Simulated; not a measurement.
Computed properties of CoS$_{2}$

CoS₂:
```xyz
12
Lattice="5.5079 0.0000 0.0000 0.0000 5.5079 0.0000 0.0000 0.0000 5.5079" Properties=species:S:1:pos:R:3 pbc="T T T"
Co     0.0000     2.7540     2.7540
Co     2.7540     2.7540     0.0000
Co     2.7540     0.0000     2.7540
Co     0.0000     0.0000     0.0000
S      2.1332     0.6208     4.8872
S      3.3748     4.8872     0.6208
S      0.6208     4.8872     2.1332
S      4.8872     0.6208     3.3748
S      4.8872     2.1332     0.6208
S      0.6208     3.3748     4.8872
S      3.3748     3.3748     3.3748
S      2.1332     2.1332     2.1332
```
The run is spin-polarised; directions of the spins, atom by atom: ↑ ↑ ↑ ↑ 0 0 0 0 0 0 0 0.

Space group Pa-3 (No. 205); conventional cell a = b = c = 5.508 Å, α = β = γ = 90.00°.

Method: plane-wave PAW PBE. Geometry: relaxed at this level of theory. Other levels are named where they apply.

Cell and energy:

| Item | Result |
|---|---|
| Volume per atom | 13.92 Å³ |
| Density | 4.89 g/cm³ |
| Formation energy from the elements (no fitted shifts) | -35 kJ/mol of atoms |

Electronic structure:

| Property | Value |
|---|---|
| Electronic character | metallic (no gap) |
| Density of states at the Fermi level | 0.35 states/eV per atom (mean over ±0.08 eV) |

Magnetism:

| Quantity | Value |
|---|---|
| Magnetic order | ferromagnetic |
| Net moment | 0.33 μB per atom |

Measured values beside these (the calculation is for a static lattice, so differences also hold thermal and zero-point effects unless the basis says static lattice):

```tsv
quantity	measured	PBE	basis and source
ΔH_f (eV/atom)	-0.53	-0.37	room temperature; 298 K; as given in Amanda Wang, Ryan Kingsbury, Matthew McDermott et al., Scientific Reports (2021), doi:10.1038/s41598-021-94550-5
```

The first step of the workflow began from a Materials Project structure, measured or hypothetical; the Crystallography Open Database files this formula in space group No. 205, but the cells were not matched. Whether it is the stable phase at ambient conditions was not checked. Symmetry was held in the PBE relaxation; whether a distortion lowers the energy is not shown. Magnetic state: ferromagnetic, chosen from 2 collinear starts compared on coarse meshes (ties went to the first, and starts can fall back to one state), not a proven ground state. No Hubbard U is applied. The compound may be a true metal, but semilocal functionals without U, or a wrong spin order, can also close a gap. The references are the lowest solids computed at this level, not always the standard phases.

Potentials: the earlier of the program's two PAW sets.
